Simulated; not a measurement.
# NH₃ (singlet): correlated methods under varied settings at distance N1–H4 = 1.414 Å

What do other methods and options give for NH₃ (singlet) at this geometry, and how long do they take?

The runs use an electronic-structure code, Gaussian basis; the settings change from run to run.

15 further runs of the same task are left out: 2 for a known fault of the program, 10 that didn't finish, 3 set aside as unsound or not needed.

## Step 1: What is computed

The geometry derives from a PBE0/def2-TZVP stationary point (not a proven minimum). One bond is set to the value named and the two fragments are kept rigid.

4 atoms, charge 0, spin multiplicity 1.

Atoms are counted from 1 here; the program's logs count them from 0.

Bond lengths: N1–H2 1.012 Å, N1–H3 1.012 Å. Angles: H2–N1–H3 107.1°.

## Step 2: CASSCF(4,2)/6-31++G**

Input file in.yaml:

```yaml
crystal:
  periodic: [false, false, false]
  atoms:
    - {symbol: N, position_ang: [0.011169, 0.019179, -0.075458]}
    - {symbol: H, position_ang: [0.949356, 0.032203, 0.304954]}
    - {symbol: H, position_ang: [-0.471777, 0.827460, 0.296726]}
    - {symbol: H, position_ang: [-0.632789, -1.126177, 0.446915]}
basis:
  gaussian: {orbitals: "6-31++G**"}
correlation: {active_space: {window: {electrons: 4, orbitals: 2}}}
```

Started as:

```
> dft run in.yaml --threads 1 --pin off --events-out ev --progress --plain --max-ram 2393MiB
```

The log of the run:

```text
Functional definition: HF
  name "HF"
  cite "Fock, Z. Phys. 61, 126 (1930) doi:10.1007/BF01340294"
  parent pbe
  exchange = exact_x
  correlation = 0
351 factors; integrals over basis functions are off by at most 6.0e-4 eV
mean field evaluation 1: about -1524.9991 eV, gradient 3.2e1 eV
mean field evaluation 2: about -1524.9987 eV, gradient 3.2e1 eV
mean field evaluation 4: about -1527.2791 eV, gradient 1.9e0 eV
mean field evaluation 8: about -1527.3013 eV, gradient 2.1e-4 eV
mean field -1527.30128575 eV, -56.1272870094 hartree, gradient 1.7e-6 eV, S^2 0.000000; 0 other end points of the search recorded, 0 dependent functions left out
reference -1527.30128575 eV, -56.1272870094 hartree; 5, 5 occupied and 32, 32 virtual orbitals, 351 factors
state -1527.30128575 eV, -56.1272870094 hartree
Total energy: -1527.30128575 eV, -56.1272870094 hartree
```

Wall time 0.15 s (1 thread of Arm Neoverse V2, shared host).

From the report: 1 determinant; active occupations 2.00, 2.00. With so small a space the active step adds no correlation: the energy is the mean field's.

## Step 3: CASSCF(10,6)/cc-pVDZ

in.yaml: that of step 2 with these lines changed.

```diff
@@ -8,3 +8,4 @@
 basis:
-  gaussian: {orbitals: "6-31++G**"}
-correlation: {active_space: {window: {electrons: 4, orbitals: 2}}}
+  gaussian: {orbitals: cc-pVDZ, fitting: {mean_field: def2-universal-jkfit}}
+correlation: {active_space: {window: {electrons: 10, orbitals: 6}, states: [{multiplicity: 1, weights: [1, 0.5]}]}}
+output: {forces: true}
```

Same command.

The log of the run, shortened:

```text
Functional definition: HF
  name "HF"
  cite "Fock, Z. Phys. 61, 126 (1930) doi:10.1007/BF01340294"
  parent pbe
[...]
131 factors; integrals over basis functions are off by at most 5.0e-1 eV
[...]
mean field -1527.20624764 eV, -56.1237944233 hartree, gradient 1.6e-6 eV, S^2 0.000000; 0 other end points of the search recorded, 0 dependent functions left out
reference -1527.20624764 eV, -56.1237944233 hartree; 5, 5 occupied and 24, 24 virtual orbitals, 131 factors
state -1527.97239184 eV, -56.1519497032 hartree
state -1522.31611253 eV, -55.9440852727 hartree
[...]
Total energy: -1526.08696540 eV, -56.0826615597 hartree
Atom 0 at     0.011169     0.019179    -0.075458 Å, force    -0.461167    -0.810235     1.341138 eV/Å
Atom 1 at     0.949356     0.032203     0.304954 Å, force    -0.045331    -0.443116    -0.323140 eV/Å
Atom 2 at    -0.471777     0.827460     0.296726 Å, force    -0.351098    -0.272011    -0.324911 eV/Å
Atom 3 at    -0.632789    -1.126177     0.446915 Å, force     0.857596     1.525363    -0.693087 eV/Å
Dipole moment:     0.134849     0.243258     0.220603 e Å
```

It took 0.09 s on 1 thread of Arm Neoverse V2, shared host.

From the report: 36 determinants; active occupations (of the averaged states) 2.00, 2.00, 2.00, 1.92, 1.66, 0.42.

## Step 4: NEVPT2(4,7)/6-31G*

Input file in.yaml:

```yaml
crystal:
  periodic: [false, false, false]
  atoms:
    - {symbol: N, position_ang: [0.011169, 0.019179, -0.075458]}
    - {symbol: H, position_ang: [0.949356, 0.032203, 0.304954]}
    - {symbol: H, position_ang: [-0.471777, 0.827460, 0.296726]}
    - {symbol: H, position_ang: [-0.632789, -1.126177, 0.446915]}
basis:
  gaussian: {orbitals: "6-31G*"}
correlation: {method: sc_nevpt2, electrons: outside_noble_gas, active_space: {window: {electrons: 4, orbitals: 7}}}
```

Same command.

The log of the run:

```text
Functional definition: HF
  name "HF"
  cite "Fock, Z. Phys. 61, 126 (1930) doi:10.1007/BF01340294"
  parent pbe
  exchange = exact_x
  correlation = 0
233 factors; integrals over basis functions are off by at most 1.1e-3 eV
mean field evaluation 1: about -1525.2938 eV, gradient 2.6e1 eV
mean field evaluation 2: about -1525.2929 eV, gradient 2.6e1 eV
mean field evaluation 4: about -1526.8674 eV, gradient 1.7e0 eV
mean field evaluation 8: about -1526.8827 eV, gradient 1.7e-2 eV
mean field -1526.88265629 eV, -56.1119026604 hartree, gradient 7.0e-7 eV, S^2 0.000000; 0 other end points of the search recorded, 0 dependent functions left out
reference -1526.88265629 eV, -56.1119026604 hartree; 5, 5 occupied and 16, 16 virtual orbitals, 233 factors
state -1528.91871021 eV, -56.1867262619 hartree
state -1528.91871021 eV, -56.1867262619 hartree; corrected -1531.94607198 eV, -56.2979797548 hartree
Total energy: -1531.94607198 eV, -56.2979797548 hartree
```

Wall time 1 s (1 thread of Arm Neoverse V2, shared host).

From the report: 441 determinants; active occupations 1.97, 1.92, 0.07, 0.02, 0.00, 0.00, 0.00.

## Step 5: NEVPT2(2,10)/cc-pVDZ

in.yaml: that of step 4 with these lines changed.

```diff
@@ -8,3 +8,5 @@
 basis:
-  gaussian: {orbitals: "6-31G*"}
-correlation: {method: sc_nevpt2, electrons: outside_noble_gas, active_space: {window: {electrons: 4, orbitals: 7}}}
+  gaussian: {orbitals: cc-pVDZ}
+correlation: {method: sc_nevpt2, electrons: all, active_space: {window: {electrons: 2, orbitals: 10}, states: [{multiplicity: 1, weights: [1, 0.5, 1, 1]}, {multiplicity: 3, weights: [1]}], root: 2}}
+scf: {lower_state_search: light}
+output: {forces: true}
```

Same command.

The log of the run, shortened:

```text
Functional definition: HF
  name "HF"
  cite "Fock, Z. Phys. 61, 126 (1930) doi:10.1007/BF01340294"
  parent pbe
[...]
534 factors; integrals over basis functions are off by at most 1.8e-7 eV
[...]
mean field -1527.20616424 eV, -56.1237913584 hartree, gradient 1.7e-6 eV, S^2 0.000000; 0 other end points of the search recorded, 0 dependent functions left out
reference -1527.20616424 eV, -56.1237913584 hartree; 5, 5 occupied and 24, 24 virtual orbitals, 534 factors
state -1527.42040187 eV, -56.1316644458 hartree
state -1521.95394862 eV, -55.9307759942 hartree
state -1519.18524703 eV, -55.8290280874 hartree
state -1517.89348822 eV, -55.7815568268 hartree
state -1527.42040187 eV, -56.1316644458 hartree; corrected -1532.15921241 eV, -56.3058125213 hartree
state -1521.95394862 eV, -55.9307759942 hartree; corrected -1526.55238436 eV, -56.0997653908 hartree
state -1519.18524703 eV, -55.8290280874 hartree; corrected -1523.64619762 eV, -55.9929649982 hartree
state -1517.89348822 eV, -55.7815568268 hartree; corrected -1522.31848393 eV, -55.9441724199 hartree
state -1523.40227861 eV, -55.9840011399 hartree
state -1523.40227861 eV, -55.9840011399 hartree; corrected -1527.77725462 eV, -56.1447785426 hartree
[...]
Total energy: -1523.64619762 eV, -55.9929649982 hartree
Atom 0 at     0.011169     0.019179    -0.075458 Å, force    -3.475461    -6.185529     2.431547 eV/Å
Atom 1 at     0.949356     0.032203     0.304954 Å, force     3.174353    -0.353548     0.056511 eV/Å
Atom 2 at    -0.471777     0.827460     0.296726 Å, force    -1.962074     2.520765     0.026773 eV/Å
Atom 3 at    -0.632789    -1.126177     0.446915 Å, force     2.263182     4.018312    -2.514831 eV/Å
Dipole moment:    -0.265302    -0.474531    -0.041927 e Å
```

Run time: 1.7 s. Hardware: 1 thread of Arm Neoverse V2, shared host.

From the report: 58 determinants; active occupations (of the averaged states) 1.21, 0.34, 0.22, 0.22, 0.01, 0.00, 0.00, 0.00, 0.00, 0.00.

## Step 6: CASSCF(4,9)/6-31G

Input file in.yaml:

```yaml
crystal:
  periodic: [false, false, false]
  atoms:
    - {symbol: N, position_ang: [0.011169, 0.019179, -0.075458]}
    - {symbol: H, position_ang: [0.949356, 0.032203, 0.304954]}
    - {symbol: H, position_ang: [-0.471777, 0.827460, 0.296726]}
    - {symbol: H, position_ang: [-0.632789, -1.126177, 0.446915]}
basis:
  gaussian: {orbitals: 6-31G}
correlation: {active_space: {window: {electrons: 4, orbitals: 9}}}
```

Launched as before.

The log of the run:

```text
Functional definition: HF
  name "HF"
  cite "Fock, Z. Phys. 61, 126 (1930) doi:10.1007/BF01340294"
  parent pbe
  exchange = exact_x
  correlation = 0
228 factors; integrals over basis functions are off by at most 2.8e-4 eV
mean field evaluation 1: about -1524.7602 eV, gradient 2.5e1 eV
mean field evaluation 2: about -1524.7580 eV, gradient 2.5e1 eV
mean field evaluation 4: about -1526.2937 eV, gradient 1.5e0 eV
mean field evaluation 8: about -1526.3075 eV, gradient 8.8e-5 eV
mean field -1526.30752673 eV, -56.0907670391 hartree, gradient 3.4e-6 eV, S^2 0.000000; 0 other end points of the search recorded, 0 dependent functions left out
reference -1526.30752673 eV, -56.0907670391 hartree; 5, 5 occupied and 10, 10 virtual orbitals, 228 factors
state -1528.23174224 eV, -56.1614806548 hartree
Total energy: -1528.23174224 eV, -56.1614806548 hartree
```

Wall time 7 s (1 thread of Arm Neoverse V2, shared host).

From the report: 1,296 determinants; active occupations 1.97, 1.92, 0.07, 0.02, 0.00, 0.00, 0.00, 0.00, 0.00.

## Step 7: The runs in one table

Where basis and cores are those of an earlier FCI/6-31G run (-1530.3140 eV), and the state is the same kind, the miss against it is given.

```csv
level,correlated,functions,energy (eV),from FCI (meV),time
"CASSCF(4,2)/6-31++G**",,37,-1527.3013,,0.15 s
"CASSCF(10,6)/cc-pVDZ (mean of several states)",,29,-1526.0870,,0.09 s
"NEVPT2(4,7)/6-31G*",outside noble gas,21,-1531.9461,,1 s
"NEVPT2(2,10)/cc-pVDZ (excited root 2 of an average)",all,29,-1523.6462,,1.7 s
"CASSCF(4,9)/6-31G",,15,-1528.2317,2082.3,7 s
```

## Step 8: Results

| quantity | value |
| --- | --- |
| runs | 5 |
| quickest | CASSCF(10,6)/cc-pVDZ (mean of several states), 0.09 s |
| slowest | CASSCF(4,9)/6-31G, 7 s |

What this shows: Total energies in different bases, with other cores or another treatment of relativity can't be set against each other. CASSCF(4,9)/6-31G took 78 times as long as CASSCF(10,6)/cc-pVDZ (mean of several states); the jobs differ in more than the method. Hartree-Fock, CASSCF and CASCI lack dynamic correlation by design.
